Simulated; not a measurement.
In plane-wave PAW LDA, W in the bcc (W type) structure (Im-3m) relaxes to a = 3.136 Å.

Electronic character: metallic (no gap).

The bulk modulus is 335 GPa. The relaxed-ion elastic constants in GPa are C11 = 567, C12 = 219, C44 = 150. The elastic constants imply a Debye temperature near 378 K.

Measured, for comparison: a (Å) 3.160 [static lattice; 0 K; as given in Daniel Mejia-Rodriguez, S. B. Trickey, Physical review. B. (2018), arXiv:1807.09216] against 3.136; B₀ (GPa) 312 [static lattice; 0 K; as given in Vázquez-Parga, Fernández-Martínez, Viñes, J. Chem. Theory Comput. (2023), doi:10.1021/acs.jctc.3c00612] against 335; C11 (GPa) 533 [0 K or low temperature; 0 K; as given in Rui Wang, Xiaoxiao Ma, Linfeng Zhang et al., Physical Review Materials (2022), arXiv:2209.12322] against 567. The calculation is for a static lattice.

Symmetry was held in the LDA relaxation. The run is not spin-polarised. As this level gives no gap, shear constants depend on the k-mesh and smearing (Fermi–Dirac, 0.1 eV here). Spin–orbit coupling is left out wherever it is not named.

Potentials: the earlier of the program's two PAW sets. The files were generated under PBE; for other functionals the program regenerates the frozen cores, and for LDA and PBEsol the local potential too.
